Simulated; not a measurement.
# BH3F (doublet): the correlation ladder at distance B1–H4 along a hydrogen transfer = 1.425 Å, cc-pVDZ

Aim: climb from Hartree-Fock through coupled cluster and multireference methods for BH3F (doublet) at one geometry and basis, and see what each rung misses.

The runs use an electronic-structure code, Gaussian basis; cc-pVDZ, core rule «outside noble gas», up to 2 orbitals frozen.

Plan: UHF; CCSD(T) on ROHF; CCSD(T) on UHF; BCCD(T) on ROHF; CISD; CCSDT(Q) on ROHF; CCSDT(Q) on UHF; CASSCF and MRCISD+Q, 3 electrons in 3 orbitals; CASSCF and NEVPT2, 3 electrons in 3 orbitals.

14 further runs of the same task are left out: 9 for a known fault of the program, 4 that didn't finish, 1 set aside as unsound or not needed.

### Step 1. What is computed

The geometry derives from fragments relaxed apart (PBE0/def2-TZVP) and kept rigid, so it is no stationary point. A hydrogen atom is moved between rigid fragments.

5 atoms, charge 0, spin multiplicity 2.

Atoms are counted from 1 here; the program's logs count them from 0.

Bond lengths: B1–H2 1.193 Å, B1–H3 1.193 Å, B1–H4 1.425 Å, H4–F5 0.993 Å. Angles: H2–B1–H3 120.0°, H2–B1–H4 120.0°, H3–B1–H4 120.0°, B1–H4–F5 180.0°.

In the tables R marks a restricted open-shell determinant and U an unrestricted one; 'pair' is the active space of 3 electrons in 3 orbitals; energies count from the table's Hartree-Fock row.

### Step 2. UHF

File in.yaml:

```yaml
crystal:
  periodic: [false, false, false]
  atoms:
    - {symbol: B, position_ang: [-1.406244, 0.000000, 0.000000]}
    - {symbol: H, position_ang: [-2.002977, 1.033571, 0.000000]}
    - {symbol: H, position_ang: [-2.002977, -1.033571, 0.000000]}
    - {symbol: H, position_ang: [0.018756, 0.000000, 0.000000]}
    - {symbol: F, position_ang: [1.011756, 0.000000, 0.000000]}
basis:
  gaussian: {orbitals: cc-pVDZ}
magnetization: {spin_polarized: true, initial_magnetization: 1}
hamiltonian: {xc: hf}
output: {orbitals: {seedname: orbitals}}
```

Command:

```bash
$ dft run in.yaml --threads 1 --pin off --events-out ev --progress --plain --max-ram 2393MiB
```

The log of the run:

```text
Functional definition: HF
  name "HF"
  cite "Fock, Z. Phys. 61, 126 (1930) doi:10.1007/BF01340294"
  parent pbe
  exchange = exact_x
  correlation = 0
388 factors; integrals over basis functions are off by at most 1.4e-3 eV
mean field evaluation 1: about -3419.7872 eV, gradient 1.9e1 eV
mean field evaluation 2: about -3419.8086 eV, gradient 1.9e1 eV
mean field evaluation 4: about -3421.6404 eV, gradient 2.2e0 eV
mean field evaluation 8: about -3421.7132 eV, gradient 3.0e-1 eV
mean field -3421.71522140 eV, -125.7457150644 hartree, gradient 3.8e-5 eV, S^2 0.761989; 0 other end points of the search recorded, 0 dependent functions left out
reference -3421.71522140 eV, -125.7457150644 hartree; 9, 8 occupied and 34, 35 virtual orbitals, 388 factors
Total energy: -3421.71522140 eV, -125.7457150644 hartree
```

Run time: 0.18 s. Hardware: 1 thread of Arm Neoverse V2, shared host.

From the report: ⟨S²⟩ of the determinant 0.762 (pure doublet: 0.75).

### Step 3. CCSD(T) on ROHF

Edit in.yaml of step 2 so:

```diff
@@ -10,4 +10,4 @@
   gaussian: {orbitals: cc-pVDZ}
-magnetization: {spin_polarized: true, initial_magnetization: 1}
-hamiltonian: {xc: hf}
-output: {orbitals: {seedname: orbitals}}
+magnetization: {spin_polarized: false, initial_magnetization: 1}
+correlation: {method: ccsd_t, electrons: outside_noble_gas}
+output: {forces: true}
```

Same command.

The log of the run:

```text
Functional definition: HF
  name "HF"
  cite "Fock, Z. Phys. 61, 126 (1930) doi:10.1007/BF01340294"
  parent pbe
  exchange = exact_x
  correlation = 0
388 factors; integrals over basis functions are off by at most 1.4e-3 eV
mean field evaluation 1: about -3419.6909 eV, gradient 2.5e1 eV
mean field evaluation 2: about -3419.7108 eV, gradient 2.5e1 eV
mean field evaluation 4: about -3421.5452 eV, gradient 2.0e0 eV
mean field evaluation 8: about -3421.5835 eV, gradient 1.5e-1 eV
mean field evaluation 16: about -3420.9229 eV, gradient 1.8e1 eV
mean field evaluation 32: about -3419.0339 eV, gradient 6.5e-3 eV
mean field -3421.58378056 eV, -125.7408847028 hartree, gradient 6.3e-6 eV, S^2 0.750000; 1 other end points of the search recorded, 0 dependent functions left out
mean field evaluation 64: about -3421.7152 eV, gradient 2.9e-4 eV
determinant -3421.58378056 eV, -125.7408847028 hartree, with singles and doubles -3429.97657999 eV, -126.0493143928 hartree
determinant -3419.03386988 eV, -125.6471772136 hartree, with singles and doubles -3427.76772041 eV, -125.9681403008 hartree
2 core orbitals not correlated: weight in the atoms' cores, before any rotation towards them, 1.000 or more for the frozen orbitals, at most 0.000 for the correlated occupied ones
reference -3421.58378056 eV, -125.7408847028 hartree; 7, 6 occupied and 34, 35 virtual orbitals, 388 factors
second order -7.68144460 eV of doubles, -0.06827172 eV of singles
cycle   1  -8.39308037 eV  change   -2.8e-4 eV  update   6.5e-4
cycle   2  -8.39304860 eV  change    3.2e-5 eV  update   3.8e-4
cycle   3  -8.39296565 eV  change    8.3e-5 eV  update   2.3e-4
cycle   4  -8.39302898 eV  change   -6.3e-5 eV  update   5.5e-5
cycle   5  -8.39313458 eV  change   -1.1e-4 eV  update   2.0e-5
cycle   6  -8.39314868 eV  change   -1.4e-5 eV  update   5.0e-6
cycle   7  -8.39315015 eV  change   -1.5e-6 eV  update   2.1e-6
cycle   8  -8.39314788 eV  change    2.3e-6 eV  update   8.8e-7
perturbative correction -0.12471111 eV, -0.0045830489 hartree
the calculation of the forces begins
Total energy: -3430.10163955 eV, -126.0539102472 hartree
Atom 0 at    -1.406244     0.000000     0.000000 Å, force    -2.448187     0.000000    -0.000000 eV/Å
Atom 1 at    -2.002977     1.033571     0.000000 Å, force     0.232560     0.493288     0.000000 eV/Å
Atom 2 at    -2.002977    -1.033571     0.000000 Å, force     0.232560    -0.493288    -0.000000 eV/Å
Atom 3 at     0.018756     0.000000     0.000000 Å, force     1.317953     0.000000     0.000000 eV/Å
Atom 4 at     1.011756     0.000000     0.000000 Å, force     0.665114    -0.000000     0.000000 eV/Å
Dipole moment:    -0.501946     0.000000     0.000000 e Å
```

Run time: 3.6 s. Hardware: 1 thread of Arm Neoverse V2, shared host.

From the report: correlation -8.5179 eV; T1 0.018; largest double amplitude 0.04.

### Step 4. CCSD(T) on UHF

Edit in.yaml of step 3 so:

```diff
@@ -10,3 +10,3 @@
   gaussian: {orbitals: cc-pVDZ}
-magnetization: {spin_polarized: false, initial_magnetization: 1}
+magnetization: {spin_polarized: true, initial_magnetization: 1}
 correlation: {method: ccsd_t, electrons: outside_noble_gas}
```

Same command.

The log of the run:

```text
Functional definition: HF
  name "HF"
  cite "Fock, Z. Phys. 61, 126 (1930) doi:10.1007/BF01340294"
  parent pbe
  exchange = exact_x
  correlation = 0
388 factors; integrals over basis functions are off by at most 1.4e-3 eV
mean field evaluation 1: about -3419.7872 eV, gradient 1.9e1 eV
mean field evaluation 2: about -3419.8086 eV, gradient 1.9e1 eV
mean field evaluation 4: about -3421.6404 eV, gradient 2.2e0 eV
mean field evaluation 8: about -3421.7132 eV, gradient 3.0e-1 eV
mean field evaluation 16: about -3421.7152 eV, gradient 1.9e-6 eV
mean field evaluation 32: about -3419.1668 eV, gradient 1.4e-1 eV
mean field -3421.71522140 eV, -125.7457150644 hartree, gradient 1.9e-6 eV, S^2 0.761989; 1 other end points of the search recorded, 0 dependent functions left out
determinant -3421.71522140 eV, -125.7457150644 hartree, with singles and doubles -3429.98045645 eV, -126.0494568502 hartree
determinant -3419.16776492 eV, -125.6520977656 hartree, with singles and doubles -3427.76773776 eV, -125.9681409384 hartree
2 core orbitals not correlated: weight in the atoms' cores, before any rotation towards them, 1.000 or more for the frozen orbitals, at most 0.000 for the correlated occupied ones
reference -3421.71522140 eV, -125.7457150644 hartree; 7, 6 occupied and 34, 35 virtual orbitals, 388 factors
second order -7.58892949 eV of doubles, -0.00000000 eV of singles
cycle   1  -8.26547115 eV  change   -2.4e-4 eV  update   6.1e-4
cycle   2  -8.26543419 eV  change    3.7e-5 eV  update   3.6e-4
cycle   3  -8.26534478 eV  change    8.9e-5 eV  update   2.0e-4
cycle   4  -8.26541451 eV  change   -7.0e-5 eV  update   4.7e-5
cycle   5  -8.26549549 eV  change   -8.1e-5 eV  update   1.9e-5
cycle   6  -8.26550805 eV  change   -1.3e-5 eV  update   6.2e-6
cycle   7  -8.26550606 eV  change    2.0e-6 eV  update   2.4e-6
cycle   8  -8.26550284 eV  change    3.2e-6 eV  update   1.1e-6
perturbative correction -0.12082066 eV, -0.0044400773 hartree
the calculation of the forces begins
mean field evaluation 64: about -3421.7152 eV, gradient 1.9e-6 eV
Total energy: -3430.10154489 eV, -126.0539067684 hartree
Atom 0 at    -1.406244     0.000000     0.000000 Å, force    -2.450697    -0.000000    -0.000000 eV/Å
Atom 1 at    -2.002977     1.033571     0.000000 Å, force     0.232900     0.493019     0.000000 eV/Å
Atom 2 at    -2.002977    -1.033571     0.000000 Å, force     0.232900    -0.493019     0.000000 eV/Å
Atom 3 at     0.018756     0.000000     0.000000 Å, force     1.321900     0.000000    -0.000000 eV/Å
Atom 4 at     1.011756     0.000000     0.000000 Å, force     0.662997    -0.000000    -0.000000 eV/Å
Dipole moment:    -0.502161     0.000000     0.000000 e Å
```

Wall time 3.3 s (1 thread of Arm Neoverse V2, shared host).

From the report: ⟨S²⟩ of the determinant 0.762 (pure doublet: 0.75); correlation -8.3863 eV; T1 0.013; largest double amplitude 0.04.

### Step 5. BCCD(T) on ROHF

Edit in.yaml of step 4 so:

```diff
@@ -10,4 +10,3 @@
   gaussian: {orbitals: cc-pVDZ}
-magnetization: {spin_polarized: true, initial_magnetization: 1}
-correlation: {method: ccsd_t, electrons: outside_noble_gas}
-output: {forces: true}
+magnetization: {spin_polarized: false, initial_magnetization: 1}
+correlation: {method: bccd_t, electrons: outside_noble_gas}
```

Same command.

The log of the run:

```text
Functional definition: HF
  name "HF"
  cite "Fock, Z. Phys. 61, 126 (1930) doi:10.1007/BF01340294"
  parent pbe
  exchange = exact_x
  correlation = 0
388 factors; integrals over basis functions are off by at most 1.4e-3 eV
mean field evaluation 1: about -3419.6909 eV, gradient 2.5e1 eV
mean field evaluation 2: about -3419.7108 eV, gradient 2.5e1 eV
mean field evaluation 4: about -3421.5452 eV, gradient 2.0e0 eV
mean field evaluation 8: about -3421.5835 eV, gradient 1.5e-1 eV
mean field evaluation 16: about -3420.9229 eV, gradient 1.8e1 eV
mean field evaluation 32: about -3419.0339 eV, gradient 6.5e-3 eV
mean field -3421.58378056 eV, -125.7408847028 hartree, gradient 6.3e-6 eV, S^2 0.750000; 1 other end points of the search recorded, 0 dependent functions left out
mean field evaluation 64: about -3421.7152 eV, gradient 2.9e-4 eV
determinant -3421.58378056 eV, -125.7408847028 hartree, with singles and doubles -3429.97657999 eV, -126.0493143928 hartree
determinant -3419.03386988 eV, -125.6471772136 hartree, with singles and doubles -3427.76772041 eV, -125.9681403008 hartree
2 core orbitals not correlated: weight in the atoms' cores, before any rotation towards them, 1.000 or more for the frozen orbitals, at most 0.000 for the correlated occupied ones
reference -3421.58378056 eV, -125.7408847028 hartree; 7, 6 occupied and 34, 35 virtual orbitals, 388 factors
second order -7.68144460 eV of doubles, -0.06827172 eV of singles
cycle   1  -8.38525454 eV  change    7.5e-3 eV  update   8.4e-3
cycle   2  -8.38339003 eV  change    1.9e-3 eV  update   3.0e-3
cycle   3  -8.38322773 eV  change    1.6e-4 eV  update   1.1e-3
cycle   4  -8.38236035 eV  change    8.7e-4 eV  update   4.4e-4
cycle   5  -8.38243199 eV  change   -7.2e-5 eV  update   2.1e-4
cycle   6  -8.38256192 eV  change   -1.3e-4 eV  update   8.0e-5
cycle   7  -8.38255593 eV  change    6.0e-6 eV  update   3.5e-5
cycle   8  -8.38254479 eV  change    1.1e-5 eV  update   1.0e-5
cycle   9  -8.38254465 eV  change    1.4e-7 eV  update   3.9e-6
perturbative correction -0.13661730 eV, -0.0050205931 hartree
Total energy: -3430.10294251 eV, -126.0539581298 hartree
```

It took 1.5 s on 1 thread of Arm Neoverse V2, shared host.

From the report: correlation -8.5192 eV; largest double amplitude 0.04.

### Step 6. CISD

Edit in.yaml of step 5 so:

```diff
@@ -11,2 +11,2 @@
 magnetization: {spin_polarized: false, initial_magnetization: 1}
-correlation: {method: bccd_t, electrons: outside_noble_gas}
+correlation: {active_space: {ras: {orbitals: [6, 1, 34], electrons: 13, max_holes: 2, max_particles: 2}, fixed_orbitals: true}}
```

The command is unchanged.

The log of the run:

```text
Functional definition: HF
  name "HF"
  cite "Fock, Z. Phys. 61, 126 (1930) doi:10.1007/BF01340294"
  parent pbe
  exchange = exact_x
  correlation = 0
388 factors; integrals over basis functions are off by at most 1.4e-3 eV
mean field evaluation 1: about -3419.6909 eV, gradient 2.5e1 eV
mean field evaluation 2: about -3419.7108 eV, gradient 2.5e1 eV
mean field evaluation 4: about -3421.5452 eV, gradient 2.0e0 eV
mean field evaluation 8: about -3421.5835 eV, gradient 1.5e-1 eV
mean field -3421.58378056 eV, -125.7408847028 hartree, gradient 6.3e-6 eV, S^2 0.750000; 0 other end points of the search recorded, 0 dependent functions left out
reference -3421.58378056 eV, -125.7408847028 hartree; 9, 8 occupied and 34, 35 virtual orbitals, 388 factors
state -3429.41064589 eV, -126.0285166983 hartree
Total energy: -3429.41064589 eV, -126.0285166983 hartree
```

Wall time 2.4 s (1 thread of Arm Neoverse V2, shared host).

From the report: 29,323 determinants.

### Step 7. CCSDT(Q) on ROHF

Edit in.yaml of step 6 so:

```diff
@@ -11,2 +11,2 @@
 magnetization: {spin_polarized: false, initial_magnetization: 1}
-correlation: {active_space: {ras: {orbitals: [6, 1, 34], electrons: 13, max_holes: 2, max_particles: 2}, fixed_orbitals: true}}
+correlation: {method: ccsdt_q, electrons: outside_noble_gas}
```

Launched as before.

The log of the run:

```text
Functional definition: HF
  name "HF"
  cite "Fock, Z. Phys. 61, 126 (1930) doi:10.1007/BF01340294"
  parent pbe
  exchange = exact_x
  correlation = 0
744 factors; integrals over basis functions are off by at most 1.9e-7 eV
mean field evaluation 1: about -3419.6911 eV, gradient 2.5e1 eV
mean field evaluation 2: about -3419.7104 eV, gradient 2.5e1 eV
mean field evaluation 4: about -3421.5457 eV, gradient 2.0e0 eV
mean field evaluation 8: about -3421.5836 eV, gradient 1.4e-1 eV
mean field evaluation 16: about -3420.9235 eV, gradient 1.8e1 eV
mean field evaluation 32: about -3419.0339 eV, gradient 6.5e-3 eV
mean field -3421.58380139 eV, -125.7408854683 hartree, gradient 5.6e-6 eV, S^2 0.750000; 1 other end points of the search recorded, 0 dependent functions left out
mean field evaluation 64: about -3421.7152 eV, gradient 2.9e-4 eV
determinant -3421.58380139 eV, -125.7408854683 hartree, with singles and doubles -3429.97659996 eV, -126.0493151268 hartree
determinant -3419.03391128 eV, -125.6471787351 hartree, with singles and doubles -3427.76776089 eV, -125.9681417883 hartree
2 core orbitals not correlated: weight in the atoms' cores, before any rotation towards them, 1.000 or more for the frozen orbitals, at most 0.000 for the correlated occupied ones
reference -3421.58380139 eV, -125.7408854683 hartree; 7, 6 occupied and 34, 35 virtual orbitals, 744 factors
second order -7.68147721 eV of doubles, -0.06827188 eV of singles
cycle   1  -8.10311781 eV  change   -3.5e-1 eV  update   7.3e-2
cycle   2  -8.38106097 eV  change   -2.8e-1 eV  update   3.3e-2
cycle   3  -8.53550485 eV  change   -1.5e-1 eV  update   2.0e-2
cycle   4  -8.53892962 eV  change   -3.4e-3 eV  update   7.7e-3
cycle   5  -8.53199283 eV  change    6.9e-3 eV  update   4.7e-3
cycle   6  -8.53323031 eV  change   -1.2e-3 eV  update   2.0e-3
cycle   7  -8.53443436 eV  change   -1.2e-3 eV  update   8.3e-4
cycle   8  -8.53439397 eV  change    4.0e-5 eV  update   3.7e-4
cycle   9  -8.53427708 eV  change    1.2e-4 eV  update   1.6e-4
cycle  10  -8.53437896 eV  change   -1.0e-4 eV  update   8.4e-5
cycle  11  -8.53432332 eV  change    5.6e-5 eV  update   5.1e-5
cycle  12  -8.53432013 eV  change    3.2e-6 eV  update   2.6e-5
cycle  13  -8.53432214 eV  change   -2.0e-6 eV  update   1.3e-5
cycle  14  -8.53432307 eV  change   -9.3e-7 eV  update   7.2e-6
cycle  15  -8.53431719 eV  change    5.9e-6 eV  update   4.3e-6
cycle  16  -8.53431497 eV  change    2.2e-6 eV  update   2.8e-6
cycle  17  -8.53431474 eV  change    2.2e-7 eV  update   1.7e-6
cycle  18  -8.53431493 eV  change   -1.8e-7 eV  update   8.9e-7
perturbative correction -0.01317720 eV, -0.0004842532 hartree
Total energy: -3430.13129352 eV, -126.0550000103 hartree
```

Wall time 39 s (1 thread of Arm Neoverse V2, shared host); peak memory 0.68 GiB.

From the report: correlation -8.5475 eV; T1 0.018; largest double amplitude 0.04.

### Step 8. CCSDT(Q) on UHF

Edit in.yaml of step 7 so:

```diff
@@ -10,3 +10,3 @@
   gaussian: {orbitals: cc-pVDZ}
-magnetization: {spin_polarized: false, initial_magnetization: 1}
+magnetization: {spin_polarized: true, initial_magnetization: 1}
 correlation: {method: ccsdt_q, electrons: outside_noble_gas}
```

Launched as before.

The log of the run:

```text
Functional definition: HF
  name "HF"
  cite "Fock, Z. Phys. 61, 126 (1930) doi:10.1007/BF01340294"
  parent pbe
  exchange = exact_x
  correlation = 0
744 factors; integrals over basis functions are off by at most 1.9e-7 eV
mean field evaluation 1: about -3419.7875 eV, gradient 1.9e1 eV
mean field evaluation 2: about -3419.8083 eV, gradient 1.9e1 eV
mean field evaluation 4: about -3421.6410 eV, gradient 2.2e0 eV
mean field evaluation 8: about -3421.7132 eV, gradient 3.0e-1 eV
mean field evaluation 16: about -3421.7152 eV, gradient 1.6e-6 eV
mean field evaluation 32: about -3419.1669 eV, gradient 1.4e-1 eV
mean field -3421.71524257 eV, -125.7457158426 hartree, gradient 1.6e-6 eV, S^2 0.761989; 1 other end points of the search recorded, 0 dependent functions left out
determinant -3421.71524257 eV, -125.7457158426 hartree, with singles and doubles -3429.98047651 eV, -126.0494575874 hartree
determinant -3419.16780559 eV, -125.6520992604 hartree, with singles and doubles -3427.76777837 eV, -125.9681424306 hartree
2 core orbitals not correlated: weight in the atoms' cores, before any rotation towards them, 1.000 or more for the frozen orbitals, at most 0.000 for the correlated occupied ones
reference -3421.71524257 eV, -125.7457158426 hartree; 7, 6 occupied and 34, 35 virtual orbitals, 744 factors
second order -7.58896101 eV of doubles, -0.00000000 eV of singles
cycle   1  -7.98170976 eV  change   -3.9e-1 eV  update   7.0e-2
cycle   2  -8.25707992 eV  change   -2.8e-1 eV  update   3.0e-2
cycle   3  -8.40123408 eV  change   -1.4e-1 eV  update   1.9e-2
cycle   4  -8.40493165 eV  change   -3.7e-3 eV  update   6.5e-3
cycle   5  -8.40115099 eV  change    3.8e-3 eV  update   4.2e-3
cycle   6  -8.40238885 eV  change   -1.2e-3 eV  update   1.8e-3
cycle   7  -8.40339170 eV  change   -1.0e-3 eV  update   8.6e-4
cycle   8  -8.40330915 eV  change    8.3e-5 eV  update   4.1e-4
cycle   9  -8.40321542 eV  change    9.4e-5 eV  update   1.7e-4
cycle  10  -8.40331247 eV  change   -9.7e-5 eV  update   8.9e-5
cycle  11  -8.40324179 eV  change    7.1e-5 eV  update   5.2e-5
cycle  12  -8.40323801 eV  change    3.8e-6 eV  update   2.6e-5
cycle  13  -8.40324310 eV  change   -5.1e-6 eV  update   1.3e-5
cycle  14  -8.40324348 eV  change   -3.9e-7 eV  update   7.5e-6
cycle  15  -8.40323901 eV  change    4.5e-6 eV  update   4.4e-6
cycle  16  -8.40323783 eV  change    1.2e-6 eV  update   2.8e-6
cycle  17  -8.40323811 eV  change   -2.9e-7 eV  update   1.7e-6
cycle  18  -8.40323824 eV  change   -1.2e-7 eV  update   9.2e-7
perturbative correction -0.01390910 eV, -0.0005111500 hartree
Total energy: -3430.13238991 eV, -126.0550403019 hartree
```

Run time: 33 s. Hardware: 1 thread of Arm Neoverse V2, shared host; peak memory 0.53 GiB.

From the report: ⟨S²⟩ of the determinant 0.762 (pure doublet: 0.75); correlation -8.4171 eV; T1 0.013; largest double amplitude 0.04.

[end of part 1 of 2]
